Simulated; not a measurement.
**AlNaH (doublet): correlated methods under varied settings at distance Al1–H3 = 1.453 Å**

What do other methods and options give for AlNaH (doublet) at this geometry, and how long do they take?

The runs use an electronic-structure code, Gaussian basis; the settings change from run to run.

35 further runs of the same task are left out: 22 for a known fault of the program, 10 that didn't finish, 3 set aside as unsound or not needed.

## Step 1: The system

The geometry derives from a PBE0/def2-TZVP stationary point (not a proven minimum). One bond is set to the value named and the two fragments are kept rigid.

3 atoms, charge 0, spin multiplicity 2.

Atoms are counted from 1 here; the program's logs count them from 0.

Bond lengths: Al1–H3 1.453 Å.

## Step 2: CCSDT on ROHF/cc-pVDZ

Contents of in.yaml:

```yaml
crystal:
  periodic: [false, false, false]
  atoms:
    - {symbol: Al, position_ang: [0.000000, -0.094422, 1.323032]}
    - {symbol: Na, position_ang: [0.000000, 0.063635, -1.648500]}
    - {symbol: H, position_ang: [0.000000, 1.076128, 2.183858]}
basis:
  gaussian: {orbitals: cc-pVDZ}
magnetization: {spin_polarized: false, initial_magnetization: 1}
correlation: {method: ccsdt, electrons: outside_noble_gas}
output: {forces: true}
```

On the command line:

```bash
> dft run in.yaml --threads 1 --pin off --events-out ev --progress --plain --max-ram 2393MiB
```

The log of the run (excerpt; [...] marks lines left out):

```text
Functional definition: HF
  name "HF"
  cite "Fock, Z. Phys. 61, 126 (1930) doi:10.1007/BF01340294"
  parent pbe
[...]
751 factors; integrals over basis functions are off by at most 1.5e-7 eV
[...]
mean field -11001.52681033 eV, -404.2986531768 hartree, gradient 3.9e-6 eV, S^2 0.750000; 18 other end points of the search recorded, 0 dependent functions left out
[...]
determinant -11001.52681033 eV, -404.2986531768 hartree, with singles and doubles -11003.80888383 eV, -404.3825178313 hartree
determinant -11000.93563157 eV, -404.2769277583 hartree, with singles and doubles -11003.23135028 eV, -404.3612938647 hartree
determinant -11000.27277924 eV, -404.2525683842 hartree, with singles and doubles -11002.54671103 eV, -404.3361338362 hartree
determinant -10999.37139807 eV, -404.2194432375 hartree, with singles and doubles -11001.54180050 eV, -404.2992040555 hartree
determinant -10999.01643733 eV, -404.2063986706 hartree, with singles and doubles -11001.27103207 eV, -404.2892534992 hartree
determinant -10998.94110468 eV, -404.2036302468 hartree, with singles and doubles -11001.54857327 eV, -404.2994529501 hartree
determinant -10998.65769856 eV, -404.1932152640 hartree, with singles and doubles -11000.76379055 eV, -404.2706127172 hartree
determinant -10997.97696827 eV, -404.1681988875 hartree, with singles and doubles -11000.31598671 eV, -404.2541562297 hartree
10 core orbitals not correlated: weight in the atoms' cores, before any rotation towards them, 1.000 or more for the frozen orbitals, at most 0.000 for the correlated occupied ones
reference -11001.52681033 eV, -404.2986531768 hartree; 3, 2 occupied and 28, 29 virtual orbitals, 751 factors
second order -1.64400067 eV of doubles, -0.05498038 eV of singles
cycle   1  -2.09824958 eV  change   -4.0e-1 eV  update   7.0e-2
[...]
cycle  21  -2.35282256 eV  change   -9.5e-9 eV  update   1.1e-7
[...]
Total energy: -11003.87963289 eV, -404.3851178112 hartree
Atom 0 at     0.000000    -0.094422     1.323032 Å, force     0.000000    -2.334002    -1.667735 eV/Å
Atom 1 at     0.000000     0.063635    -1.648500 Å, force    -0.000000    -0.011148    -0.098496 eV/Å
Atom 2 at     0.000000     1.076128     2.183858 Å, force    -0.000000     2.345151     1.766231 eV/Å
Dipole moment:    -0.000000    -0.093507    -0.975856 e Å
```

It took 14 s on 1 thread of AMD EPYC 7B13, shared host.

From the report: correlation -2.3528 eV; T1 0.029; largest double amplitude 0.06.

## Step 3: CASSCF(1,7)/cc-pVDZ

in.yaml, as its differences from that of step 2:

```diff
@@ -7,5 +7,5 @@
 basis:
-  gaussian: {orbitals: cc-pVDZ}
+  gaussian: {orbitals: cc-pVDZ, point_charges: [{charge: -1.00, position_ang: [3.177, 0.417, 0.707]}]}
 magnetization: {spin_polarized: false, initial_magnetization: 1}
-correlation: {method: ccsdt, electrons: outside_noble_gas}
-output: {forces: true}
+correlation: {active_space: {window: {electrons: 1, orbitals: 7}}}
+scf: {lower_state_search: off}
```

Same command.

The log of the run (excerpt; [...] marks lines left out):

```text
Functional definition: HF
  name "HF"
  cite "Fock, Z. Phys. 61, 126 (1930) doi:10.1007/BF01340294"
  parent pbe
[...]
391 factors; integrals over basis functions are off by at most 9.7e-4 eV
[...]
mean field -11002.40677146 eV, -404.3309911520 hartree, gradient 3.2e-6 eV, S^2 0.750000; 0 other end points of the search recorded, 0 dependent functions left out
reference -11002.40677146 eV, -404.3309911520 hartree; 13, 12 occupied and 28, 29 virtual orbitals, 391 factors
state -11002.40677146 eV, -404.3309911520 hartree
Total energy: -11002.40677146 eV, -404.3309911520 hartree
Checks for a lower state left out: stability, starts, cluster_reference, orbital_swaps, neighbouring_geometries, increment
```

Wall time 0.3 s (1 thread of AMD EPYC 7B13, shared host).

From the report: 7 determinants; active occupations 1.00, 0.00, 0.00, 0.00, 0.00, 0.00, 0.00. With so small a space the active step adds no correlation: the energy is the mean field's.

## Step 4: NEVPT4(SD)(3,2)/cc-pVDZ

Contents of in.yaml:

```yaml
crystal:
  periodic: [false, false, false]
  atoms:
    - {symbol: Al, position_ang: [0.000000, -0.094422, 1.323032]}
    - {symbol: Na, position_ang: [0.000000, 0.063635, -1.648500]}
    - {symbol: H, position_ang: [0.000000, 1.076128, 2.183858]}
basis:
  gaussian: {orbitals: cc-pVDZ}
magnetization: {spin_polarized: false, initial_magnetization: 1}
correlation: {method: fic_nevpt4_sd, electrons: outside_noble_gas, active_space: {window: {electrons: 3, orbitals: 2}}}
```

Same command.

The log of the run (excerpt; [...] marks lines left out):

```text
Functional definition: HF
  name "HF"
  cite "Fock, Z. Phys. 61, 126 (1930) doi:10.1007/BF01340294"
  parent pbe
[...]
391 factors; integrals over basis functions are off by at most 9.7e-4 eV
[...]
mean field -11001.52676362 eV, -404.2986514603 hartree, gradient 4.4e-6 eV, S^2 0.750000; 12 other end points of the search recorded, 0 dependent functions left out
reference -11001.52676362 eV, -404.2986514603 hartree; 13, 12 occupied and 28, 29 virtual orbitals, 391 factors
state -11001.52676362 eV, -404.2986514603 hartree
state -11001.52676362 eV, -404.2986514603 hartree; corrected -11003.76558925 eV, -404.3809267846 hartree
WARN: 1 active orbitals are nearly empty or full. The corrections depend on them more than the energy does, and are more stable in an active space without them
Total energy: -11003.76558925 eV, -404.3809267846 hartree
```

It took 1.7 s on 1 thread of AMD EPYC 7B13, shared host.

From the report: 2 determinants; active occupations 2.00, 1.00. The report marks this result as in doubt.

## Step 5: CCSDT(Q) on UHF/6-31++G**

Contents of in.yaml:

```yaml
crystal:
  periodic: [false, false, false]
  atoms:
    - {symbol: Al, position_ang: [0.000000, -0.094422, 1.323032]}
    - {symbol: Na, position_ang: [0.000000, 0.063635, -1.648500]}
    - {symbol: H, position_ang: [0.000000, 1.076128, 2.183858]}
basis:
  gaussian: {orbitals: "6-31++G**"}
magnetization: {spin_polarized: true, initial_magnetization: 1}
correlation: {method: ccsdt_q, electrons: outside_noble_gas}
accuracy: high
scf: {lower_state_search: off}
output: {forces: true}
```

Same command.

The log of the run (excerpt; [...] marks lines left out):

```text
Functional definition: HF
  name "HF"
  cite "Fock, Z. Phys. 61, 126 (1930) doi:10.1007/BF01340294"
  parent pbe
[...]
885 factors; integrals over basis functions are off by at most 3.7e-9 eV
[...]
mean field -11000.99374935 eV, -404.2790635471 hartree, gradient 2.2e-8 eV, S^2 0.832901; 0 other end points of the search recorded, 0 dependent functions left out
10 core orbitals not correlated: weight in the atoms' cores, before any rotation towards them, 1.000 or more for the frozen orbitals, at most 0.000 for the correlated occupied ones
reference -11000.99374935 eV, -404.2790635471 hartree; 3, 2 occupied and 39, 40 virtual orbitals, 885 factors
second order -1.43458922 eV of doubles, -0.00000000 eV of singles
cycle   1  -1.77320821 eV  change   -3.4e-1 eV  update   7.1e-2
[...]
cycle  35  -2.05687867 eV  change  -1.3e-10 eV  update  4.4e-10
perturbative correction -0.00132369 eV, -0.0000486446 hartree
[...]
Total energy: -11003.05195170 eV, -404.3547010885 hartree
Atom 0 at     0.000000    -0.094422     1.323032 Å, force     0.000000    -2.299637    -1.712837 eV/Å
Atom 1 at     0.000000     0.063635    -1.648500 Å, force    -0.000000    -0.014387    -0.029394 eV/Å
Atom 2 at     0.000000     1.076128     2.183858 Å, force    -0.000000     2.314024     1.742231 eV/Å
Dipole moment:     0.000000    -0.106878    -0.901062 e Å
Checks for a lower state left out: starts, cluster_reference, orbital_swaps, neighbouring_geometries, increment
```

It took 79 s on 1 thread of AMD EPYC 7B13, shared host; peak memory 1.7 GiB.

From the report: ⟨S²⟩ of the determinant 0.833 (pure doublet: 0.75); correlation -2.0582 eV; T1 0.041; largest double amplitude 0.05.

## Step 6: CCSDT/def2-mTZVP

Contents of in.yaml:

```yaml
crystal:
  periodic: [false, false, false]
  atoms:
    - {symbol: Al, position_ang: [0.000000, -0.094422, 1.323032]}
    - {symbol: Na, position_ang: [0.000000, 0.063635, -1.648500]}
    - {symbol: H, position_ang: [0.000000, 1.076128, 2.183858]}
basis:
  gaussian: {orbitals: def2-mTZVP}
magnetization: {spin_polarized: true, initial_magnetization: 1}
hamiltonian: {xc: {name: PBE}, pseudopotentials: {relativity: scalar}}
correlation: {method: ccsdt, electrons: valence, diis_vectors: 4}
output: {forces: true}
```

Same command.

The log of the run (excerpt; [...] marks lines left out):

```text
Functional definition: PBE
  name "PBE"
  cite "Perdew, Burke & Ernzerhof, Phys. Rev. Lett. 77, 3865 (1996) doi:10.1103/PhysRevLett.77.3865"
  parent pbe
[...]
633 factors; integrals over basis functions are off by at most 2.6e-7 eV
[...]
mean field -11036.69180990 eV, -405.5909430756 hartree, gradient 2.6e-6 eV, S^2 0.755881; 10 other end points of the search recorded, 0 dependent functions left out
6 core orbitals not correlated: weight in the atoms' cores, before any rotation towards them, 1.000 or more for the frozen orbitals, at most 0.000 for the correlated occupied ones
reference -11017.20237653 eV, -404.8747196094 hartree; 7, 6 occupied and 26, 27 virtual orbitals, 633 factors
second order -3.31069939 eV of doubles, -0.18683950 eV of singles
cycle   1  -3.68222095 eV  change   -1.9e-1 eV  update   6.7e-2
[...]
cycle  26  -3.96921848 eV  change   -8.4e-8 eV  update   3.3e-7
[...]
Total energy: -11021.17159501 eV, -405.0205856982 hartree
Relativity: scalar
Atom 0 at     0.000000    -0.094422     1.323032 Å, force     0.000000    -2.461759    -1.696072 eV/Å
Atom 1 at     0.000000     0.063635    -1.648500 Å, force     0.000000    -0.007196    -0.159396 eV/Å
Atom 2 at     0.000000     1.076128     2.183858 Å, force     0.000000     2.468955     1.855468 eV/Å
Dipole moment:    -0.000000    -0.126060    -0.760123 e Å
```

Wall time 96 s (1 thread of AMD EPYC 7B13, shared host); peak memory 1.1 GiB.

From the report: ⟨S²⟩ of the determinant 0.756 (pure doublet: 0.75); correlation -3.9692 eV; T1 0.018; largest double amplitude 0.08. The orbitals are Kohn-Sham ones, so correlation energy and T1 don't compare with those on Hartree-Fock orbitals.

## Step 7: The runs in one table

Where basis and cores are those of an earlier FCI/cc-pVDZ run (-11003.8817 eV), and the state is the same kind, the miss against it is given. † marks a result that the program doubts.

| level | correlated | functions | energy (eV) | from FCI (meV) | time |
| --- | --- | --- | --- | --- | --- |
| CCSDT on ROHF/cc-pVDZ | outside noble gas | 41 | -11003.8796 | 2.1 | 14 s |
| CASSCF(1,7)/cc-pVDZ (beside a point charge) |  | 41 | -11002.4068 |  | 0.3 s |
| NEVPT4(SD)(3,2)/cc-pVDZ † | outside noble gas | 41 | -11003.7656 | 116.1 | 1.7 s |
| CCSDT(Q) on UHF/6-31++G** | outside noble gas | 52 | -11003.0520 |  | 79 s |
| CCSDT/def2-mTZVP (on PBE orbitals, relativity set) | valence | 39 | -11021.1716 |  | 96 s |

## Step 8: Results

| quantity | value |
| --- | --- |
| runs | 5 |
| quickest | CASSCF(1,7)/cc-pVDZ (beside a point charge), 0.3 s |
| slowest | CCSDT/def2-mTZVP (on PBE orbitals, relativity set), 96 s |

**Reading.** Total energies in different bases, with other cores or another treatment of relativity can't be set against each other. CCSDT/def2-mTZVP (on PBE orbitals, relativity set) took 320 times as long as CASSCF(1,7)/cc-pVDZ (beside a point charge); the jobs differ in more than the method. Among the correlated runs with a miss given, it spans +2 to +116 meV.
